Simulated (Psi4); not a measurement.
**COF2 (carbonyl fluoride): M06-2X/aug-cc-pVDZ**

Aim: the vertical singlet–triplet gap of COF2 (carbonyl fluoride) at M06-2X/aug-cc-pVDZ, from 2 runs. 

The calculation is run with Psi4 1.11.

1 further run of the same task is left out (it didn't finish).

**Experimental background.**

From NIST CCCBDB, for the gas: dipole moment 0.95 D.

The runs below are set against these values where they give the same quantity.

**1. Starting point**

The species is COF2 (4 atoms), meant as a singlet with charge 0. SMILES: `O=C(F)F`. The coordinates come from a PBE0-D4/def2-TZVP relaxation.

Bond lengths: O1–C2 1.169 Å, C2–F3 1.309 Å, C2–F4 1.309 Å. Angles: O1–C2–F3 126.1°, O1–C2–F4 126.1°, F3–C2–F4 107.8°.

**2. A single-point energy at M06-2X/aug-cc-pVDZ**

Contents of job.json:

```json
{
  "schema_name": "qcschema_input",
  "schema_version": 1,
  "molecule": {
    "schema_name": "qcschema_molecule",
    "schema_version": 2,
    "symbols": ["O", "C", "F", "F"],
    "geometry": [-2.34828707, -0.29744289, 0.29084775, -0.17353355, -0.02197751, 0.02148619, 1.59774454, -1.5621799, 0.80250999, 0.92405718, 1.8816003, -1.11486282],
    "molecular_charge": 0,
    "molecular_multiplicity": 1,
    "fix_symmetry": "c1"
  },
  "driver": "energy",
  "model": {
    "method": "m06-2x",
    "basis": "aug-cc-pVDZ"
  },
  "keywords": {
    "puream": true,
    "e_convergence": 1e-09,
    "d_convergence": 1e-08,
    "scf_type": "pk",
    "dft_radial_points": 99,
    "dft_spherical_points": 590
  }
}
```

The run is started by

```
$ psi4 --qcschema job.json -n 1 --memory 1600MB
```

stdout:

```text
[...]
  Running in c1 symmetry.
[...]
  Nuclear repulsion =  120.136422958684221
[...]
  Multiplicity = 1
[...]
  Nalpha       = 16
  Nbeta        = 16
[...]
    Number of basis functions: 92
[...]
   @RKS iter   1:  -312.82164266625898   -2.43716e-01   6.70106e-03 DIIS/ADIIS
[...]
   @RKS iter  11:  -312.95974265266352   -1.93268e-12   3.26527e-09 DIIS
[...]
    Orbital Energies [Eh]
    ---------------------
    Doubly Occupied:
       1A    -25.348834     2A    -25.348820     3A    -19.702557
       4A    -10.826613     5A     -1.500658     6A     -1.425244
       7A     -1.253037     8A     -0.810701     9A     -0.733287
      10A     -0.687633    11A     -0.660866    12A     -0.586927
      13A     -0.575999    14A     -0.566907    15A     -0.486669
      16A     -0.449165
[...]
  @RKS Final Energy:  -312.95974265266352
   => Energetics <=
    Nuclear Repulsion Energy =            120.1364229586842214
    One-Electron Energy =                -670.3865297887089127
    Two-Electron Energy =                 254.0150017767131772
    DFT Exchange-Correlation Energy =     -16.7246375993519578
    Empirical Dispersion Energy =           0.0000000000000000
    VV10 Nonlocal Energy =                  0.0000000000000000
    Total Energy =                       -312.9597426526635218
[...]
 Multipole Moments:
 ------------------------------------------------------------------------------------
     Multipole            Electronic (a.u.)      Nuclear  (a.u.)        Total (a.u.)
 ------------------------------------------------------------------------------------
 L = 1.  Multiply by 2.5417464519 to convert [e a0] to [Debye]
 Dipole X            :          1.5480985           -1.1401014            0.4079971
 Dipole Y            :          0.1960957           -0.1444089            0.0516868
 Dipole Z            :         -0.1917481            0.1412094           -0.0505387
 Magnitude           :                                                    0.4143517
[...]
```

The result, in JSON:

```text
{
 "driver": "energy",
 "model": {
  "method": "m06-2x",
  "basis": "aug-cc-pVDZ"
 },
 "success": true,
 "return_result": -312.9597426526635,
 "properties": {
  "calcinfo_nbasis": 92,
  "calcinfo_nmo": 92,
  "calcinfo_nalpha": 16,
  "calcinfo_nbeta": 16,
  "calcinfo_natom": 4,
  "nuclear_repulsion_energy": 120.13642295868422,
  "return_energy": -312.9597426526635,
  "scf_one_electron_energy": -670.3865297887089,
  "scf_two_electron_energy": 254.01500177671318,
  "scf_xc_energy": -16.724637599351958,
  "scf_dipole_moment": [0.4079971027003877, 0.051686848004747876, -0.05053867926720845],
  "scf_total_energy": -312.9597426526635,
  "scf_iterations": 11
 }
}
```

Run time: 19 s. Hardware: 1 thread of Intel Xeon 6975P-C (Granite Rapids), shared host; peak memory 0.85 GiB.

**3. The triplet at the same level**

Contents of calc.in:

```
memory 1600 MB

molecule {
  0 3
  O     -1.242660    -0.157400     0.153910
  C     -0.091830    -0.011630     0.011370
  F      0.845490    -0.826670     0.424670
  F      0.488990     0.995700    -0.589960
  symmetry c1
}

set {
  basis                aug-cc-pVDZ
  reference            uks
  puream               true
  e_convergence        1e-09
  d_convergence        1e-08
  scf_type             pk
  dft_radial_points    99
  dft_spherical_points 590
  maxiter              100
}

E, wfn = energy('m06-2x', return_wfn=True)
oeprop(wfn, 'QUADRUPOLE', 'MULLIKEN_CHARGES', 'MAYER_INDICES')
```

The run is started by

```
$ psi4 -i calc.in -o calc.out -n 1
```

calc.out, cut to the lines that bear on the results:

```text
[...]
  Running in c1 symmetry.
[...]
  Nuclear repulsion =  120.136422940772235
[...]
  Multiplicity = 3
[...]
  Nalpha       = 17
  Nbeta        = 15
[...]
    Number of basis functions: 92
[...]
   @UKS iter   1:  -312.63071453006802   -5.27879e-02   3.76116e-03 ADIIS/DIIS
[...]
   @UKS iter  14:  -312.70671849664234   -6.82121e-13   4.01090e-09 DIIS
[...]
   @S^2 Observed:                2.006340961E+00
[...]
  @UKS Final Energy:  -312.70671849664234
   => Energetics <=
    Nuclear Repulsion Energy =            120.1364229407722348
    One-Electron Energy =                -670.4007525411306005
    Two-Electron Energy =                 254.2880244608322187
    DFT Exchange-Correlation Energy =     -16.7304133571162090
    Empirical Dispersion Energy =           0.0000000000000000
    VV10 Nonlocal Energy =                  0.0000000000000000
    Total Energy =                       -312.7067184966423383
[...]
 Multipole Moments:
 ------------------------------------------------------------------------------------
     Multipole            Electronic (a.u.)      Nuclear  (a.u.)        Total (a.u.)
 ------------------------------------------------------------------------------------
 L = 1.  Multiply by 2.5417464519 to convert [e a0] to [Debye]
 Dipole X            :          0.8632594           -1.1401014           -0.2768419
 Dipole Y            :          0.1093496           -0.1444089           -0.0350593
 Dipole Z            :         -0.1069233            0.1412094            0.0342861
 Magnitude           :                                                    0.2811515
 L = 2.  Multiply by 1.3450342976 to convert [e a0^2] to [Debye ang]
 Quadrupole XX       :        -90.4543959           74.7397707          -15.7146252
 Quadrupole XY       :          1.2161658           -1.2320205           -0.0158546
[...]
  Mulliken Charges: (a.u.)
   Center  Symbol    Alpha    Beta     Spin     Total
       1     O     4.56007  3.52321  1.03686 -0.08328
       2     C     3.03456  2.20380  0.83076  0.76164
       3     F     4.70269  4.63650  0.06619 -0.33919
       4     F     4.70269  4.63650  0.06619 -0.33918
   Total alpha = 17.00000, Total beta = 15.00000, Total charge =  0.00000
  Mayer Bond Indices:
  Total Bond Index:
  Irrep: 1 Size: 4 x 4
[...]
```

Wall time 28 s (1 thread of Intel Xeon 6975P-C (Granite Rapids), shared host); peak memory 0.87 GiB.

**4. What came out**

At M06-2X/aug-cc-pVDZ:

```
                                        quantity          value
                           singlet: total energy  -312.95974 Eh
                          singlet: dipole moment         1.05 D
                            singlet: HOMO energy      -12.22 eV
                            singlet: LUMO energy        0.10 eV
                          singlet: HOMO–LUMO gap       12.32 eV
                           triplet: total energy  -312.70672 Eh
                          triplet: dipole moment         0.71 D
     triplet: HOMO energy (highest over α and β)       -5.07 eV
                                   triplet: ⟨S²⟩          2.006
vertical energy of the triplet above the singlet       6.885 eV
```

In words: At this shape the triplet lies 6.89 eV (159 kcal/mol) above the singlet. At M06-2X/aug-cc-pVDZ: The measured dipole moment is 0.95 D (NIST CCCBDB); the computed value is 0.10 D (11 %) too high.
